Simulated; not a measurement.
**CHB (triplet): one geometry, many settings at distance B1–C2 = 2.171 Å**

Aim: run CHB (triplet) at one geometry under a spread of methods and options, and see what each costs and gives.

Program: an electronic-structure code, Gaussian basis. Level of theory: the settings change from run to run. These are calculated values, not measurements.

25 further runs of the same task are left out: 2 for a mislabelled method, 1 for a known fault of the program, 18 that didn't finish, 4 set aside as unsound or not needed.

### 1 The system

The geometry derives from a PBE0/def2-TZVP stationary point (not a proven minimum). One bond is set to the value named and the two fragments are kept rigid.

3 atoms, charge 0, spin multiplicity 3.

Atoms are counted from 1 here; the program's logs count them from 0.

Bond lengths: C2–H3 1.071 Å.

### 2 CCSD(T) on UHF/6-31G

File in.yaml:

```yaml
crystal:
  periodic: [false, false, false]
  atoms:
    - {symbol: B, position_ang: [0.000000, 0.000000, 1.804267]}
    - {symbol: C, position_ang: [0.000000, 0.000000, -0.366733]}
    - {symbol: H, position_ang: [0.000000, 0.000000, -1.437535]}
basis:
  gaussian: {orbitals: 6-31G}
magnetization: {spin_polarized: true, initial_magnetization: 2}
correlation: {method: ccsd_t, electrons: valence, diis_vectors: 12}
accuracy: high
```

The run is started by

```
dft run in.yaml --threads 1 --pin off --events-out ev --progress --plain --max-ram 2393MiB
```

Log:

```text
Functional definition: HF
  name "HF"
  cite "Fock, Z. Phys. 61, 126 (1930) doi:10.1007/BF01340294"
  parent pbe
  exchange = exact_x
  correlation = 0
465 factors; integrals over basis functions are off by at most 3.2e-9 eV
mean field evaluation 1: about -1708.5409 eV, gradient 1.1e1 eV
mean field evaluation 2: about -1708.5414 eV, gradient 1.1e1 eV
mean field evaluation 4: about -1709.8453 eV, gradient 2.0e0 eV
mean field evaluation 8: about -1710.0937 eV, gradient 1.8e-1 eV
mean field evaluation 16: about -1710.0873 eV, gradient 3.7e-1 eV
mean field evaluation 32: about -1708.5409 eV, gradient 1.1e1 eV
mean field evaluation 64: about -1710.0953 eV, gradient 2.7e-8 eV
mean field evaluation 96: about -1710.0953 eV, gradient 6.0e-5 eV
mean field evaluation 128: about -1707.5729 eV, gradient 7.6e-1 eV
mean field evaluation 160: about -1710.0926 eV, gradient 1.2e-1 eV
mean field evaluation 192: about -1710.0485 eV, gradient 7.9e-1 eV
mean field evaluation 224: about -1707.7405 eV, gradient 4.2e-1 eV
mean field evaluation 256: about -1706.7000 eV, gradient 6.6e0 eV
mean field evaluation 288: about -1708.8156 eV, gradient 4.8e-2 eV
mean field evaluation 320: about -1707.5702 eV, gradient 1.1e-1 eV
mean field evaluation 352: about -1707.0988 eV, gradient 1.6e0 eV
mean field evaluation 384: about -1706.0617 eV, gradient 4.0e0 eV
mean field evaluation 416: about -1707.6801 eV, gradient 8.5e-1 eV
mean field evaluation 448: about -1708.8145 eV, gradient 1.1e-1 eV
mean field evaluation 480: about -1707.2504 eV, gradient 1.3e-3 eV
mean field evaluation 512: about -1706.6158 eV, gradient 2.2e-1 eV
mean field evaluation 544: about -1701.6741 eV, gradient 2.3e-1 eV
mean field evaluation 576: about -1707.2049 eV, gradient 5.7e0 eV
mean field evaluation 608: about -1708.8149 eV, gradient 2.1e-3 eV
mean field evaluation 640: about -1707.5630 eV, gradient 6.5e-4 eV
mean field evaluation 672: about -1708.8149 eV, gradient 3.6e-3 eV
mean field evaluation 704: about -1707.5630 eV, gradient 4.1e-4 eV
mean field evaluation 736: about -1706.3207 eV, gradient 2.4e-1 eV
mean field evaluation 768: about -1706.5896 eV, gradient 6.8e-1 eV
mean field evaluation 800: about -1707.5621 eV, gradient 9.9e-2 eV
mean field evaluation 832: about -1705.9581 eV, gradient 8.7e0 eV
mean field evaluation 864: about -1699.5345 eV, gradient 9.5e0 eV
mean field evaluation 896: about -1708.4987 eV, gradient 4.9e0 eV
mean field evaluation 928: about -1701.2646 eV, gradient 1.4e1 eV
mean field evaluation 960: about -1707.2504 eV, gradient 2.8e-2 eV
mean field evaluation 992: about -1710.0974 eV, gradient 6.3e-4 eV
mean field evaluation 1024: about -1706.3240 eV, gradient 2.7e-2 eV
mean field evaluation 1056: about -1707.5193 eV, gradient 1.8e0 eV
mean field evaluation 1088: about -1707.6989 eV, gradient 2.0e-3 eV
mean field evaluation 1120: about -1708.8105 eV, gradient 1.8e-1 eV
mean field evaluation 1152: about -1708.8149 eV, gradient 9.4e-3 eV
mean field evaluation 1184: about -1710.0812 eV, gradient 6.8e-1 eV
mean field evaluation 1216: about -1705.9065 eV, gradient 1.5e-1 eV
mean field evaluation 1248: about -1706.3237 eV, gradient 5.2e-2 eV
mean field evaluation 1280: about -1708.1658 eV, gradient 8.2e0 eV
mean field evaluation 1312: about -1709.8781 eV, gradient 1.5e0 eV
mean field evaluation 1344: about -1710.0974 eV, gradient 5.5e-3 eV
mean field evaluation 1376: about -1707.6944 eV, gradient 3.1e-1 eV
mean field evaluation 1408: about -1706.3234 eV, gradient 4.8e-2 eV
mean field evaluation 1440: about -1707.6989 eV, gradient 1.6e-2 eV
mean field evaluation 1472: about -1707.6989 eV, gradient 1.5e-3 eV
mean field evaluation 1504: about -1705.6519 eV, gradient 2.4e-3 eV
mean field evaluation 1536: about -1709.9000 eV, gradient 1.7e0 eV
mean field evaluation 1568: about -1705.9053 eV, gradient 6.5e-2 eV
mean field evaluation 1600: about -1708.8089 eV, gradient 3.8e-1 eV
mean field evaluation 1632: about -1710.0974 eV, gradient 6.2e-4 eV
mean field evaluation 1664: about -1708.8144 eV, gradient 1.3e-1 eV
mean field evaluation 1696: about -1708.0566 eV, gradient 2.8e0 eV
mean field evaluation 1728: about -1704.2244 eV, gradient 4.3e0 eV
mean field evaluation 1760: about -1707.8388 eV, gradient 3.7e-2 eV
mean field -1710.09740099 eV, -62.8449203409 hartree, gradient 5.2e-8 eV, S^2 2.277804; 21 other end points of the search recorded, 0 dependent functions left out
determinant -1710.09740099 eV, -62.8449203409 hartree, with singles and doubles -1713.47081677 eV, -62.9688910842 hartree
determinant -1708.81485677 eV, -62.7977877101 hartree, with singles and doubles -1711.40264685 eV, -62.8928872413 hartree
determinant -1707.84023480 eV, -62.7619710131 hartree, with singles and doubles -1710.61760845 eV, -62.8640376124 hartree
determinant -1707.69890335 eV, -62.7567771783 hartree, with singles and doubles -1710.58177327 eV, -62.8627206939 hartree
determinant -1707.56298188 eV, -62.7517821562 hartree, with singles and doubles -1711.10311419 eV, -62.8818796192 hartree
determinant -1707.34126871 eV, -62.7436343475 hartree, with singles and doubles -1710.61416694 eV, -62.8639111391 hartree
determinant -1707.25039265 eV, -62.7402947140 hartree, with singles and doubles -1710.52207703 eV, -62.8605268975 hartree
determinant -1706.61657563 eV, -62.7170023681 hartree, with singles and doubles -1710.24584922 eV, -62.8503757125 hartree
determinant -1710.09532521 eV, -62.8448440572 hartree, with singles and doubles -1713.47466913 eV, -62.9690326558 hartree
determinant -1710.09740099 eV, -62.8449203409 hartree, with singles and doubles -1713.47433904 eV, -62.9690205251 hartree
determinant -1710.09532521 eV, -62.8448440572 hartree, with singles and doubles -1713.47503626 eV, -62.9690461474 hartree
2 core orbitals not correlated: weight in the atoms' cores, before any rotation towards them, 1.000 or more for the frozen orbitals, at most 0.000 for the correlated occupied ones
reference -1710.09532521 eV, -62.8448440572 hartree; 5, 3 occupied and 13, 15 virtual orbitals, 465 factors
second order -2.22256217 eV of doubles, -0.00000000 eV of singles
cycle   1  -3.37971363 eV  change   -2.6e-6 eV  update   5.1e-6
cycle   2  -3.37971162 eV  change    2.0e-6 eV  update   3.6e-6
cycle   3  -3.37970971 eV  change    1.9e-6 eV  update   1.9e-6
cycle   4  -3.37970726 eV  change    2.5e-6 eV  update   6.0e-7
cycle   5  -3.37970720 eV  change    5.5e-8 eV  update   2.2e-7
cycle   6  -3.37970731 eV  change   -1.1e-7 eV  update   1.1e-7
cycle   7  -3.37970743 eV  change   -1.2e-7 eV  update   6.3e-8
cycle   8  -3.37970752 eV  change   -8.6e-8 eV  update   5.0e-8
cycle   9  -3.37970761 eV  change   -9.5e-8 eV  update   4.2e-8
cycle  10  -3.37970741 eV  change    2.0e-7 eV  update   1.1e-7
cycle  11  -3.37970734 eV  change    6.8e-8 eV  update   5.0e-8
cycle  12  -3.37970732 eV  change    2.3e-8 eV  update   2.0e-8
cycle  13  -3.37970731 eV  change    1.5e-8 eV  update   9.8e-9
cycle  14  -3.37970730 eV  change    8.7e-9 eV  update   4.8e-9
cycle  15  -3.37970729 eV  change    4.6e-9 eV  update   2.3e-9
cycle  16  -3.37970729 eV  change    2.6e-9 eV  update   1.1e-9
cycle  17  -3.37970729 eV  change   1.5e-10 eV  update  5.0e-10
perturbative correction -0.09531645 eV, -0.0035028149 hartree
Total energy: -1713.57034895 eV, -62.9725488241 hartree
```

Run time: 1.8 s. Hardware: 1 thread of Arm Neoverse V2, shared host.

From the report: ⟨S²⟩ of the determinant 2.230 (pure triplet: 2.00); correlation -3.4750 eV; T1 0.056; largest double amplitude 0.10.

### 3 CCSDT(Q)/B on UHF/6-31G

in.yaml: that of step 2 with these lines changed.

```diff
@@ -9,3 +9,3 @@
 magnetization: {spin_polarized: true, initial_magnetization: 2}
-correlation: {method: ccsd_t, electrons: valence, diis_vectors: 12}
-accuracy: high
+correlation: {method: ccsdt_q_b, electrons: outside_noble_gas}
+output: {forces: true}
```

The command is unchanged.

Log:

```text
Functional definition: HF
  name "HF"
  cite "Fock, Z. Phys. 61, 126 (1930) doi:10.1007/BF01340294"
  parent pbe
  exchange = exact_x
  correlation = 0
444 factors; integrals over basis functions are off by at most 1.4e-7 eV
mean field evaluation 1: about -1708.5409 eV, gradient 1.1e1 eV
mean field evaluation 2: about -1708.5414 eV, gradient 1.1e1 eV
mean field evaluation 4: about -1709.8453 eV, gradient 2.0e0 eV
mean field evaluation 8: about -1710.0937 eV, gradient 1.8e-1 eV
mean field evaluation 16: about -1710.0873 eV, gradient 3.8e-1 eV
mean field evaluation 32: about -1709.8450 eV, gradient 2.0e0 eV
mean field evaluation 64: about -1707.5630 eV, gradient 3.8e-2 eV
mean field evaluation 96: about -1707.2504 eV, gradient 2.8e-6 eV
mean field evaluation 128: about -1707.5630 eV, gradient 1.2e-2 eV
mean field evaluation 160: about -1707.6989 eV, gradient 5.5e-4 eV
mean field evaluation 192: about -1708.8151 eV, gradient 9.9e-3 eV
mean field evaluation 224: about -1707.6989 eV, gradient 1.7e-2 eV
mean field evaluation 256: about -1708.8149 eV, gradient 5.9e-3 eV
mean field evaluation 288: about -1707.5630 eV, gradient 1.1e-3 eV
mean field evaluation 320: about -1707.2287 eV, gradient 5.0e-1 eV
mean field evaluation 352: about -1706.1770 eV, gradient 2.6e-1 eV
mean field evaluation 384: about -1707.6801 eV, gradient 8.5e-1 eV
mean field evaluation 416: about -1708.0571 eV, gradient 2.2e0 eV
mean field evaluation 448: about -1708.8149 eV, gradient 1.9e-4 eV
mean field evaluation 480: about -1706.6159 eV, gradient 1.0e-1 eV
mean field evaluation 512: about -1705.4091 eV, gradient 2.6e0 eV
mean field evaluation 544: about -1702.2128 eV, gradient 3.2e0 eV
mean field evaluation 576: about -1708.2848 eV, gradient 2.1e0 eV
mean field evaluation 608: about -1702.6012 eV, gradient 7.8e0 eV
mean field evaluation 640: about -1707.6989 eV, gradient 2.5e-6 eV
mean field evaluation 672: about -1707.5637 eV, gradient 2.1e-1 eV
mean field evaluation 704: about -1708.7335 eV, gradient 1.4e0 eV
mean field evaluation 736: about -1707.2498 eV, gradient 8.0e-2 eV
mean field evaluation 768: about -1707.2504 eV, gradient 3.6e-4 eV
mean field evaluation 800: about -1705.8425 eV, gradient 1.5e0 eV
mean field evaluation 832: about -1706.1867 eV, gradient 3.5e-1 eV
mean field evaluation 864: about -1699.5343 eV, gradient 9.5e0 eV
mean field evaluation 896: about -1708.9664 eV, gradient 1.8e0 eV
mean field evaluation 928: about -1707.6989 eV, gradient 3.1e-2 eV
mean field evaluation 960: about -1710.0930 eV, gradient 1.4e-1 eV
mean field evaluation 992: about -1706.3114 eV, gradient 3.7e-1 eV
mean field evaluation 1024: about -1707.6989 eV, gradient 8.1e-3 eV
mean field evaluation 1056: about -1707.6989 eV, gradient 2.6e-4 eV
mean field evaluation 1088: about -1705.6518 eV, gradient 4.2e-2 eV
mean field evaluation 1120: about -1707.3413 eV, gradient 1.3e-3 eV
mean field evaluation 1152: about -1704.6286 eV, gradient 9.2e0 eV
mean field evaluation 1184: about -1705.9054 eV, gradient 6.2e-4 eV
mean field evaluation 1216: about -1705.2189 eV, gradient 1.3e1 eV
mean field evaluation 1248: about -1708.7969 eV, gradient 1.5e0 eV
mean field evaluation 1280: about -1707.5630 eV, gradient 8.1e-4 eV
mean field evaluation 1312: about -1710.0974 eV, gradient 2.2e-3 eV
mean field evaluation 1344: about -1705.6165 eV, gradient 2.1e0 eV
mean field evaluation 1376: about -1707.5646 eV, gradient 1.4e-1 eV
mean field evaluation 1408: about -1707.2502 eV, gradient 6.5e-2 eV
mean field evaluation 1440: about -1707.6987 eV, gradient 5.7e-2 eV
mean field evaluation 1472: about -1708.8144 eV, gradient 1.8e-1 eV
mean field evaluation 1504: about -1705.9054 eV, gradient 3.0e-3 eV
mean field evaluation 1536: about -1705.1227 eV, gradient 9.1e0 eV
mean field evaluation 1568: about -1702.4566 eV, gradient 9.7e0 eV
mean field evaluation 1600: about -1707.6989 eV, gradient 2.5e-6 eV
mean field -1710.09740099 eV, -62.8449203406 hartree, gradient 4.8e-6 eV, S^2 2.277804; 20 other end points of the search recorded, 0 dependent functions left out
determinant -1710.09740099 eV, -62.8449203406 hartree, with singles and doubles -1713.47081599 eV, -62.9688910553 hartree
determinant -1708.81485676 eV, -62.7977877097 hartree, with singles and doubles -1711.40264677 eV, -62.8928872383 hartree
determinant -1707.69890333 eV, -62.7567771776 hartree, with singles and doubles -1710.58177286 eV, -62.8627206786 hartree
determinant -1707.56298186 eV, -62.7517821557 hartree, with singles and doubles -1711.10311498 eV, -62.8818796480 hartree
determinant -1707.34126869 eV, -62.7436343470 hartree, with singles and doubles -1710.61416789 eV, -62.8639111741 hartree
determinant -1707.25039263 eV, -62.7402947132 hartree, with singles and doubles -1710.52207505 eV, -62.8605268245 hartree
determinant -1706.61657562 eV, -62.7170023677 hartree, with singles and doubles -1710.24585017 eV, -62.8503757473 hartree
determinant -1710.09532520 eV, -62.8448440569 hartree, with singles and doubles -1713.47466992 eV, -62.9690326848 hartree
determinant -1710.09740099 eV, -62.8449203406 hartree, with singles and doubles -1713.47433928 eV, -62.9690205338 hartree
determinant -1710.09532520 eV, -62.8448440569 hartree, with singles and doubles -1713.47503622 eV, -62.9690461458 hartree
2 core orbitals not correlated: weight in the atoms' cores, before any rotation towards them, 1.000 or more for the frozen orbitals, at most 0.000 for the correlated occupied ones
reference -1710.09532520 eV, -62.8448440569 hartree; 5, 3 occupied and 13, 15 virtual orbitals, 444 factors
second order -2.22256201 eV of doubles, -0.00000000 eV of singles
cycle   1  -2.76908811 eV  change   -5.5e-1 eV  update   9.6e-2
cycle   2  -3.22315862 eV  change   -4.5e-1 eV  update   5.8e-2
cycle   3  -3.40742978 eV  change   -1.8e-1 eV  update   4.1e-2
cycle   4  -3.46232714 eV  change   -5.5e-2 eV  update   2.4e-2
cycle   5  -3.50633081 eV  change   -4.4e-2 eV  update   1.4e-2
cycle   6  -3.52575253 eV  change   -1.9e-2 eV  update   7.0e-3
cycle   7  -3.52141254 eV  change    4.3e-3 eV  update   3.3e-3
cycle   8  -3.52615379 eV  change   -4.7e-3 eV  update   1.9e-3
cycle   9  -3.52846270 eV  change   -2.3e-3 eV  update   1.1e-3
cycle  10  -3.52723210 eV  change    1.2e-3 eV  update   6.6e-4
cycle  11  -3.52764189 eV  change   -4.1e-4 eV  update   4.4e-4
cycle  12  -3.52785300 eV  change   -2.1e-4 eV  update   2.6e-4
cycle  13  -3.52803738 eV  change   -1.8e-4 eV  update   1.4e-4
cycle  14  -3.52828649 eV  change   -2.5e-4 eV  update   7.3e-5
cycle  15  -3.52821261 eV  change    7.4e-5 eV  update   3.1e-5
cycle  16  -3.52819459 eV  change    1.8e-5 eV  update   1.4e-5
cycle  17  -3.52818944 eV  change    5.2e-6 eV  update   7.8e-6
cycle  18  -3.52819323 eV  change   -3.8e-6 eV  update   5.2e-6
cycle  19  -3.52820300 eV  change   -9.8e-6 eV  update   2.8e-6
cycle  20  -3.52820710 eV  change   -4.1e-6 eV  update   1.4e-6
cycle  21  -3.52820719 eV  change   -8.3e-8 eV  update   7.9e-7
perturbative correction -0.00956863 eV, -0.0003516406 hartree
the calculation of the forces begins
Total energy: -1713.63310102 eV, -62.9748549202 hartree
Atom 0 at     0.000000     0.000000     1.804267 Å, force     0.000000    -0.000000    -3.335921 eV/Å
Atom 1 at     0.000000     0.000000    -0.366733 Å, force    -0.000000    -0.000000     4.566325 eV/Å
Atom 2 at     0.000000     0.000000    -1.437535 Å, force    -0.000000     0.000000    -1.230403 eV/Å
Dipole moment:     0.000000     0.000000     0.058526 e Å
```

It took 11 s on 1 thread of Arm Neoverse V2, shared host.

From the report: ⟨S²⟩ of the determinant 2.230 (pure triplet: 2.00); correlation -3.5378 eV; T1 0.062; largest double amplitude 0.11.

### 4 CCSDT on ROHF/6-31G

in.yaml: that of step 3 with these lines changed.

```diff
@@ -8,4 +8,6 @@
   gaussian: {orbitals: 6-31G}
-magnetization: {spin_polarized: true, initial_magnetization: 2}
-correlation: {method: ccsdt_q_b, electrons: outside_noble_gas}
+magnetization: {spin_polarized: false, initial_magnetization: 2}
+correlation: {method: ccsdt, electrons: all}
+accuracy: high
+scf: {lower_state_search: off}
 output: {forces: true}
```

Launched as before.

Log:

```text
Functional definition: HF
  name "HF"
  cite "Fock, Z. Phys. 61, 126 (1930) doi:10.1007/BF01340294"
  parent pbe
  exchange = exact_x
  correlation = 0
these checks for a lower state are left out or cut short: starts, cluster_reference, orbital_swaps, neighbouring_geometries, increment
465 factors; integrals over basis functions are off by at most 3.2e-9 eV
mean field evaluation 1: about -1708.6041 eV, gradient 1.3e1 eV
mean field evaluation 2: about -1708.6044 eV, gradient 1.3e1 eV
mean field evaluation 4: about -1709.4570 eV, gradient 4.8e0 eV
mean field evaluation 8: about -1709.6470 eV, gradient 1.8e-1 eV
mean field -1709.64729299 eV, -62.8283791769 hartree, gradient 2.3e-8 eV, S^2 2.000000; 0 other end points of the search recorded, 0 dependent functions left out
reference -1709.64729299 eV, -62.8283791769 hartree; 7, 5 occupied and 13, 15 virtual orbitals, 465 factors
second order -2.62276897 eV of doubles, -0.12077928 eV of singles
cycle   1  -3.33658036 eV  change   -5.9e-1 eV  update   1.1e-1
cycle   2  -3.71681930 eV  change   -3.8e-1 eV  update   6.0e-2
cycle   3  -4.00346965 eV  change   -2.9e-1 eV  update   4.2e-2
cycle   4  -4.00803084 eV  change   -4.6e-3 eV  update   1.3e-2
cycle   5  -4.01633120 eV  change   -8.3e-3 eV  update   9.0e-3
cycle   6  -4.03112908 eV  change   -1.5e-2 eV  update   5.1e-3
cycle   7  -4.02561283 eV  change    5.5e-3 eV  update   2.6e-3
cycle   8  -4.02770478 eV  change   -2.1e-3 eV  update   1.5e-3
cycle   9  -4.02999576 eV  change   -2.3e-3 eV  update   7.1e-4
cycle  10  -4.02916049 eV  change    8.4e-4 eV  update   4.4e-4
cycle  11  -4.02942320 eV  change   -2.6e-4 eV  update   2.6e-4
cycle  12  -4.02956351 eV  change   -1.4e-4 eV  update   1.5e-4
cycle  13  -4.02955313 eV  change    1.0e-5 eV  update   9.5e-5
cycle  14  -4.02970970 eV  change   -1.6e-4 eV  update   5.4e-5
cycle  15  -4.02972559 eV  change   -1.6e-5 eV  update   1.9e-5
cycle  16  -4.02971684 eV  change    8.7e-6 eV  update   1.0e-5
cycle  17  -4.02971210 eV  change    4.7e-6 eV  update   5.5e-6
cycle  18  -4.02971309 eV  change   -1.0e-6 eV  update   2.6e-6
cycle  19  -4.02971641 eV  change   -3.3e-6 eV  update   1.5e-6
cycle  20  -4.02971900 eV  change   -2.6e-6 eV  update   8.7e-7
cycle  21  -4.02971894 eV  change    5.7e-8 eV  update   5.0e-7
cycle  22  -4.02971835 eV  change    6.0e-7 eV  update   2.8e-7
cycle  23  -4.02971816 eV  change    1.9e-7 eV  update   1.6e-7
cycle  24  -4.02971801 eV  change    1.5e-7 eV  update   9.4e-8
cycle  25  -4.02971801 eV  change    3.1e-9 eV  update   6.2e-8
cycle  26  -4.02971804 eV  change   -3.6e-8 eV  update   4.9e-8
cycle  27  -4.02971807 eV  change   -2.2e-8 eV  update   4.4e-8
cycle  28  -4.02971812 eV  change   -5.8e-8 eV  update   3.1e-8
cycle  29  -4.02971816 eV  change   -3.2e-8 eV  update   1.9e-8
cycle  30  -4.02971817 eV  change   -1.6e-8 eV  update   1.1e-8
cycle  31  -4.02971817 eV  change    3.0e-9 eV  update   6.3e-9
cycle  32  -4.02971817 eV  change    3.5e-9 eV  update   3.3e-9
cycle  33  -4.02971816 eV  change    3.5e-9 eV  update   1.6e-9
cycle  34  -4.02971816 eV  change    1.4e-9 eV  update  8.1e-10
cycle  35  -4.02971816 eV  change   4.9e-10 eV  update  3.7e-10
the calculation of the forces begins
mean field evaluation 16: about -1709.6473 eV, gradient 1.4e-2 eV
Total energy: -1713.67701115 eV, -62.9764685879 hartree
Atom 0 at     0.000000     0.000000     1.804267 Å, force    -0.000000    -0.000000    -3.379366 eV/Å
Atom 1 at     0.000000     0.000000    -0.366733 Å, force     0.000000     0.000000     4.593963 eV/Å
Atom 2 at     0.000000     0.000000    -1.437535 Å, force    -0.000000    -0.000000    -1.214598 eV/Å
Dipole moment:     0.000000     0.000000     0.066649 e Å
Checks for a lower state left out: starts, cluster_reference, orbital_swaps, neighbouring_geometries, increment
```

It took 15 s on 1 thread of Arm Neoverse V2, shared host.

From the report: correlation -4.0297 eV; T1 0.040; largest double amplitude 0.11.

### 5 All runs side by side

Where basis and cores are those of an earlier FCI/6-31G run (-1713.6315 eV), and the state is the same kind, the miss against it is given.

```tsv
level	correlated	functions	energy (eV)	from FCI (meV)	time
CCSD(T) on UHF/6-31G	valence	20	-1713.5703	61.2	1.8 s
CCSDT(Q)/B on UHF/6-31G	outside noble gas	20	-1713.6331	-1.6	11 s
CCSDT on ROHF/6-31G	all	20	-1713.6770		15 s
```

### 6 Results

```
quantity                        value
    runs                            3
quickest  CCSD(T) on UHF/6-31G, 1.8 s
 slowest    CCSDT on ROHF/6-31G, 15 s
```

**Reading.** Total energies in different bases, with other cores or another treatment of relativity can't be set against each other. CCSDT on ROHF/6-31G took 8 times as long as CCSD(T) on UHF/6-31G; the jobs differ in more than the method. Among the correlated runs with a miss given, it spans -2 to +61 meV.
